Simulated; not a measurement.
# AlSiH (singlet): wB97M-V, B2PLYP, RKS PBE0 over a scan of the scale of all distances, cc-pVTZ, part 2 of 3

Gaussian basis; cc-pVTZ, all electrons in the functionals, frozen cores in the correlation of double hybrids and RPA.

### Step 7. wB97M-V, 1.747

File in.yaml:

```yaml
crystal:
  periodic: [false, false, false]
  atoms:
    - {symbol: Si, position_ang: [0.000000, 0.000000, -3.670106]}
    - {symbol: Al, position_ang: [0.000000, 0.000000, 0.441990]}
    - {symbol: H, position_ang: [0.000000, 0.000000, 3.228116]}
basis:
  gaussian: {orbitals: cc-pVTZ}
magnetization: {spin_polarized: true, initial_magnetization: 0}
hamiltonian: {xc: {name: wB97M-V}}
output: {orbitals: {seedname: orbitals}}
```

Launch:

```sh
$ dft run in.yaml --threads 1 --pin off --events-out ev --progress --plain --max-ram 2393MiB
```

What it wrote:

```text
Functional definition: wB97M-V
  name "wB97M-V"
  cite "Mardirossian & Head-Gordon, J. Chem. Phys. 144, 214110 (2016) doi:10.1063/1.4952647"
  cite "Becke, J. Chem. Phys. 107, 8554 (1997) doi:10.1063/1.475007"
  cite "Vydrov & Van Voorhis, J. Chem. Phys. 133, 244103 (2010) doi:10.1063/1.3521275"
  # Of w^i u^j: cxij and so on, Table III.
  parameter omega = 0.3/bohr
  parameter cx = 0.15
  parameter cx01 = 1.007
  parameter cx10 = 0.259
  parameter css00 = 0.443
  parameter css04 = -1.437
  parameter css10 = -4.535
  parameter css20 = -3.390
  parameter css43 = 4.278
  parameter cos00 = 1.000
  parameter cos10 = 1.358
  parameter cos20 = 2.924
  parameter cos21 = -8.812
  parameter cos60 = -1.390
  parameter cos61 = 9.142
  parameter b = 6.0
  parameter c = 0.01
  gx(w, u) = 1 - cx + cx01*u + cx10*w
  gss(w, u) = css00 + css04*u^4 + css10*w + css20*w^2 + css43*w^4*u^3
  gos(w, u) = cos00 + cos10*w + (cos20 + cos21*u)*w^2 + (cos60 + cos61*u)*w^6
  exchange = spin_sum(e_x_unif_sr(omega)*gx(b97_w, b97_u_x)) + cx*exact_x_sr(omega) + exact_x_lr(omega)
  correlation = spin_sum(e_c_pw_mod_same_spin*gss(b97_w, b97_u_same))
      + integral(e_c_pw_mod_opposite_spin*gos(b97_w_opposite, b97_u_opposite)) + vv10(b, c)
617 factors; their error is unknown
136 factors; integrals over basis functions are off by at most 1.3e-4 eV
mean field evaluation 1: about -14480.6708 eV, gradient 1.0e1 eV
mean field evaluation 2: about -14482.0853 eV, gradient 4.9e0 eV
mean field evaluation 4: about -14482.3791 eV, gradient 2.3e-1 eV
mean field evaluation 8: about -14482.4022 eV, gradient 1.3e-2 eV
mean field evaluation 16: about -14482.4991 eV, gradient 6.4e-1 eV
mean field evaluation 32: about -14483.0087 eV, gradient 5.5e-1 eV
mean field evaluation 64: about -14483.0179 eV, gradient 6.7e-3 eV
mean field -14483.02734835 eV, -532.2414381032 hartree, gradient 8.1e-6 eV, S^2 1.003887; 7 other end points of the search recorded, 0 dependent functions left out
reference -14483.02739197 eV, -532.2414397065 hartree; 14, 14 occupied and 68, 68 virtual orbitals, 617 factors
Total energy: -14483.02739197 eV, -532.2414397065 hartree
```

Wall time 63 s (1 thread of Arm Neoverse V2, shared host); peak memory 0.27 GiB.

From the report: ⟨S²⟩ of the determinant 1.004 (pure singlet: 0.00). The determinant is far from a pure spin state, so its energy mixes those of several spin states (harmless only where they are near-degenerate, as at dissociation).

From 1.000: +89.8 kcal/mol.

### Step 8. wB97M-V, 1.973

File in.yaml:

```yaml
crystal:
  periodic: [false, false, false]
  atoms:
    - {symbol: Si, position_ang: [0.000000, 0.000000, 4.144888]}
    - {symbol: Al, position_ang: [0.000000, 0.000000, -0.499168]}
    - {symbol: H, position_ang: [0.000000, 0.000000, -3.645720]}
basis:
  gaussian: {orbitals: cc-pVTZ}
magnetization: {spin_polarized: true, initial_magnetization: 0}
hamiltonian: {xc: {name: wB97M-V}}
output: {forces: true, orbitals: {seedname: orbitals}}
```

Launched as before.

What it wrote:

```text
Functional definition: wB97M-V
  name "wB97M-V"
  cite "Mardirossian & Head-Gordon, J. Chem. Phys. 144, 214110 (2016) doi:10.1063/1.4952647"
  cite "Becke, J. Chem. Phys. 107, 8554 (1997) doi:10.1063/1.475007"
  cite "Vydrov & Van Voorhis, J. Chem. Phys. 133, 244103 (2010) doi:10.1063/1.3521275"
  # Of w^i u^j: cxij and so on, Table III.
  parameter omega = 0.3/bohr
  parameter cx = 0.15
  parameter cx01 = 1.007
  parameter cx10 = 0.259
  parameter css00 = 0.443
  parameter css04 = -1.437
  parameter css10 = -4.535
  parameter css20 = -3.390
  parameter css43 = 4.278
  parameter cos00 = 1.000
  parameter cos10 = 1.358
  parameter cos20 = 2.924
  parameter cos21 = -8.812
  parameter cos60 = -1.390
  parameter cos61 = 9.142
  parameter b = 6.0
  parameter c = 0.01
  gx(w, u) = 1 - cx + cx01*u + cx10*w
  gss(w, u) = css00 + css04*u^4 + css10*w + css20*w^2 + css43*w^4*u^3
  gos(w, u) = cos00 + cos10*w + (cos20 + cos21*u)*w^2 + (cos60 + cos61*u)*w^6
  exchange = spin_sum(e_x_unif_sr(omega)*gx(b97_w, b97_u_x)) + cx*exact_x_sr(omega) + exact_x_lr(omega)
  correlation = spin_sum(e_c_pw_mod_same_spin*gss(b97_w, b97_u_same))
      + integral(e_c_pw_mod_opposite_spin*gos(b97_w_opposite, b97_u_opposite)) + vv10(b, c)
617 factors; their error is unknown
136 factors; integrals over basis functions are off by at most 1.4e-4 eV
mean field evaluation 1: about -14479.8889 eV, gradient 1.0e1 eV
mean field evaluation 2: about -14481.1596 eV, gradient 6.5e0 eV
mean field evaluation 4: about -14481.7912 eV, gradient 2.6e-1 eV
mean field evaluation 8: about -14481.8150 eV, gradient 2.9e-3 eV
mean field evaluation 16: about -14481.9086 eV, gradient 6.2e-1 eV
mean field evaluation 32: about -14482.4035 eV, gradient 2.4e-3 eV
mean field evaluation 64: about -14481.9585 eV, gradient 3.3e0 eV
mean field -14482.40349554 eV, -532.2185119356 hartree, gradient 1.0e-7 eV, S^2 1.214043; 7 other end points of the search recorded, 0 dependent functions left out
the calculation of the forces begins
reference -14482.40354160 eV, -532.2185136280 hartree; 14, 14 occupied and 68, 68 virtual orbitals, 617 factors
Total energy: -14482.40354160 eV, -532.2185136280 hartree
Atom 0 at     0.000000     0.000000     4.144888 Å, force     0.000000    -0.000000    -0.118724 eV/Å
Atom 1 at     0.000000     0.000000    -0.499168 Å, force     0.000000    -0.000000    -1.154181 eV/Å
Atom 2 at     0.000000     0.000000    -3.645720 Å, force    -0.000000     0.000000     1.272905 eV/Å
Dipole moment:    -0.000000     0.000000     1.150826 e Å
```

Wall time 49 s (1 thread of Arm Neoverse V2, shared host); peak memory 0.26 GiB.

From the report: ⟨S²⟩ of the determinant 1.214 (pure singlet: 0.00). The determinant is far from a pure spin state, so its energy mixes those of several spin states (harmless only where they are near-degenerate, as at dissociation).

From 1.000: +104.2 kcal/mol.

### Step 9. B2PLYP, 0.874

File in.yaml:

```yaml
crystal:
  periodic: [false, false, false]
  atoms:
    - {symbol: Si, position_ang: [0.000000, 0.000000, 1.836103]}
    - {symbol: Al, position_ang: [0.000000, 0.000000, -0.221121]}
    - {symbol: H, position_ang: [0.000000, 0.000000, -1.614982]}
basis:
  gaussian: {orbitals: cc-pVTZ}
magnetization: {spin_polarized: true, initial_magnetization: 0}
hamiltonian: {xc: {name: B2PLYP}}
correlation: {electrons: outside_noble_gas}
```

The command is unchanged.

What it wrote (excerpt; [...] marks lines left out):

```text
Functional definition: B2PLYP
  name "B2PLYP"
  cite "Grimme, J. Chem. Phys. 124, 034108 (2006) doi:10.1063/1.2148954"
  cite "Becke, Phys. Rev. A 38, 3098 (1988) doi:10.1103/PhysRevA.38.3098"
  cite "Lee, Yang & Parr, Phys. Rev. B 37, 785 (1988) doi:10.1103/PhysRevB.37.785"
[...]
502 factors; integrals over basis functions are off by at most 1.3e-3 eV
[...]
mean field -14479.35580361 eV, -532.1065113229 hartree, gradient 3.6e-6 eV, S^2 1.014767; 9 other end points of the search recorded, 0 dependent functions left out
10 core orbitals not correlated: weight in the atoms' cores, before any rotation towards them, 1.000 or more for the frozen orbitals, at most 0.000 for the correlated occupied ones
reference -14479.35593103 eV, -532.1065160055 hartree; 4, 4 occupied and 68, 68 virtual orbitals, 502 factors
second order -4.90080526 eV of doubles, -0.00000000 eV of singles
Total energy: -14480.67914845 eV, -532.1551433488 hartree
```

Wall time 9.5 s (1 thread of Arm Neoverse V2, shared host).

From the report: ⟨S²⟩ of the determinant 1.015 (pure singlet: 0.00). The determinant is far from a pure spin state, so its energy mixes those of several spin states (harmless only where they are near-degenerate, as at dissociation).

### Step 10. B2PLYP, 1.000

File in.yaml:

```yaml
crystal:
  periodic: [false, false, false]
  atoms:
    - {symbol: Si, position_ang: [0.000000, 0.000000, 2.100805]}
    - {symbol: Al, position_ang: [0.000000, 0.000000, -0.252999]}
    - {symbol: H, position_ang: [0.000000, 0.000000, -1.847805]}
basis:
  gaussian: {orbitals: cc-pVTZ}
magnetization: {spin_polarized: true, initial_magnetization: 0}
hamiltonian: {xc: {name: B2PLYP}}
correlation: {electrons: outside_noble_gas}
```

Same command.

What it wrote (excerpt; [...] marks lines left out):

```text
Functional definition: B2PLYP
  name "B2PLYP"
  cite "Grimme, J. Chem. Phys. 124, 034108 (2006) doi:10.1063/1.2148954"
  cite "Becke, Phys. Rev. A 38, 3098 (1988) doi:10.1103/PhysRevA.38.3098"
  cite "Lee, Yang & Parr, Phys. Rev. B 37, 785 (1988) doi:10.1103/PhysRevB.37.785"
[...]
504 factors; integrals over basis functions are off by at most 1.5e-3 eV
[...]
mean field -14480.27494111 eV, -532.1402890030 hartree, gradient 3.1e-6 eV, S^2 1.014394; 6 other end points of the search recorded, 0 dependent functions left out
10 core orbitals not correlated: weight in the atoms' cores, before any rotation towards them, 1.000 or more for the frozen orbitals, at most 0.000 for the correlated occupied ones
reference -14480.27507221 eV, -532.1402938209 hartree; 4, 4 occupied and 68, 68 virtual orbitals, 504 factors
second order -5.07704034 eV of doubles, -0.00000000 eV of singles
Total energy: -14481.64587310 eV, -532.1906698244 hartree
```

Run time: 9.5 s. Hardware: 1 thread of Arm Neoverse V2, shared host.

From the report: ⟨S²⟩ of the determinant 1.014 (pure singlet: 0.00). The determinant is far from a pure spin state, so its energy mixes those of several spin states (harmless only where they are near-degenerate, as at dissociation).

### Step 11. B2PLYP, 1.121

File in.yaml:

```yaml
crystal:
  periodic: [false, false, false]
  atoms:
    - {symbol: Si, position_ang: [0.000000, 0.000000, 2.355002]}
    - {symbol: Al, position_ang: [0.000000, 0.000000, -0.283612]}
    - {symbol: H, position_ang: [0.000000, 0.000000, -2.071390]}
basis:
  gaussian: {orbitals: cc-pVTZ}
magnetization: {spin_polarized: true, initial_magnetization: 0}
hamiltonian: {xc: {name: B2PLYP}}
correlation: {electrons: outside_noble_gas}
```

Same command.

What it wrote (excerpt; [...] marks lines left out):

```text
Functional definition: B2PLYP
  name "B2PLYP"
  cite "Grimme, J. Chem. Phys. 124, 034108 (2006) doi:10.1063/1.2148954"
  cite "Becke, Phys. Rev. A 38, 3098 (1988) doi:10.1103/PhysRevA.38.3098"
  cite "Lee, Yang & Parr, Phys. Rev. B 37, 785 (1988) doi:10.1103/PhysRevB.37.785"
[...]
506 factors; integrals over basis functions are off by at most 1.1e-3 eV
[...]
mean field -14479.79096272 eV, -532.1225031251 hartree, gradient 3.8e-6 eV, S^2 1.015323; 6 other end points of the search recorded, 0 dependent functions left out
10 core orbitals not correlated: weight in the atoms' cores, before any rotation towards them, 1.000 or more for the frozen orbitals, at most 0.000 for the correlated occupied ones
reference -14479.79109738 eV, -532.1225080739 hartree; 4, 4 occupied and 68, 68 virtual orbitals, 506 factors
second order -5.13686366 eV of doubles, -0.00000000 eV of singles
Total energy: -14481.17805057 eV, -532.1734776635 hartree
```

It took 11 s on 1 thread of Arm Neoverse V2, shared host.

From the report: ⟨S²⟩ of the determinant 1.015 (pure singlet: 0.00). The determinant is far from a pure spin state, so its energy mixes those of several spin states (harmless only where they are near-degenerate, as at dissociation).

From 1.000: +10.8 kcal/mol.

### Step 12. B2PLYP, 1.326

File in.yaml:

```yaml
crystal:
  periodic: [false, false, false]
  atoms:
    - {symbol: Si, position_ang: [0.000000, 0.000000, 2.785667]}
    - {symbol: Al, position_ang: [0.000000, 0.000000, -0.335477]}
    - {symbol: H, position_ang: [0.000000, 0.000000, -2.450190]}
basis:
  gaussian: {orbitals: cc-pVTZ}
magnetization: {spin_polarized: true, initial_magnetization: 0}
hamiltonian: {xc: {name: B2PLYP}}
correlation: {electrons: outside_noble_gas}
```

Same command.

What it wrote (excerpt; [...] marks lines left out):

```text
Functional definition: B2PLYP
  name "B2PLYP"
  cite "Grimme, J. Chem. Phys. 124, 034108 (2006) doi:10.1063/1.2148954"
  cite "Becke, Phys. Rev. A 38, 3098 (1988) doi:10.1103/PhysRevA.38.3098"
  cite "Lee, Yang & Parr, Phys. Rev. B 37, 785 (1988) doi:10.1103/PhysRevB.37.785"
[...]
504 factors; integrals over basis functions are off by at most 9.2e-4 eV
[...]
mean field -14478.45478233 eV, -532.0733994014 hartree, gradient 2.9e-6 eV, S^2 1.018582; 8 other end points of the search recorded, 0 dependent functions left out
10 core orbitals not correlated: weight in the atoms' cores, before any rotation towards them, 1.000 or more for the frozen orbitals, at most 0.000 for the correlated occupied ones
reference -14478.45492413 eV, -532.0734046124 hartree; 4, 4 occupied and 68, 68 virtual orbitals, 504 factors
second order -4.70140965 eV of doubles, -0.00000000 eV of singles
Total energy: -14479.72430473 eV, -532.1200534892 hartree
```

It took 9 s on 1 thread of Arm Neoverse V2, shared host.

From the report: ⟨S²⟩ of the determinant 1.019 (pure singlet: 0.00). The determinant is far from a pure spin state, so its energy mixes those of several spin states (harmless only where they are near-degenerate, as at dissociation).

From 1.000: +44.3 kcal/mol.

### Step 13. B2PLYP, 1.518

File in.yaml:

```yaml
crystal:
  periodic: [false, false, false]
  atoms:
    - {symbol: Si, position_ang: [0.000000, 0.000000, -3.189021]}
    - {symbol: Al, position_ang: [0.000000, 0.000000, 0.384053]}
    - {symbol: H, position_ang: [0.000000, 0.000000, 2.804968]}
basis:
  gaussian: {orbitals: cc-pVTZ}
magnetization: {spin_polarized: true, initial_magnetization: 0}
hamiltonian: {xc: {name: B2PLYP}}
correlation: {electrons: outside_noble_gas}
```

Launched as before.

What it wrote (excerpt; [...] marks lines left out):

```text
Functional definition: B2PLYP
  name "B2PLYP"
  cite "Grimme, J. Chem. Phys. 124, 034108 (2006) doi:10.1063/1.2148954"
  cite "Becke, Phys. Rev. A 38, 3098 (1988) doi:10.1103/PhysRevA.38.3098"
  cite "Lee, Yang & Parr, Phys. Rev. B 37, 785 (1988) doi:10.1103/PhysRevB.37.785"
[...]
493 factors; integrals over basis functions are off by at most 1.6e-3 eV
[...]
mean field -14477.44819410 eV, -532.0364079664 hartree, gradient 4.2e-6 eV, S^2 1.020265; 10 other end points of the search recorded, 0 dependent functions left out
10 core orbitals not correlated: weight in the atoms' cores, before any rotation towards them, 1.000 or more for the frozen orbitals, at most 0.000 for the correlated occupied ones
reference -14477.44834226 eV, -532.0364134111 hartree; 4, 4 occupied and 68, 68 virtual orbitals, 493 factors
second order -4.41218717 eV of doubles, -0.00000000 eV of singles
Total energy: -14478.63963280 eV, -532.0801925308 hartree
```

Wall time 12 s (1 thread of Arm Neoverse V2, shared host).

From the report: ⟨S²⟩ of the determinant 1.020 (pure singlet: 0.00). The determinant is far from a pure spin state, so its energy mixes those of several spin states (harmless only where they are near-degenerate, as at dissociation).

From 1.000: +69.3 kcal/mol.

[end of part 2 of 3]
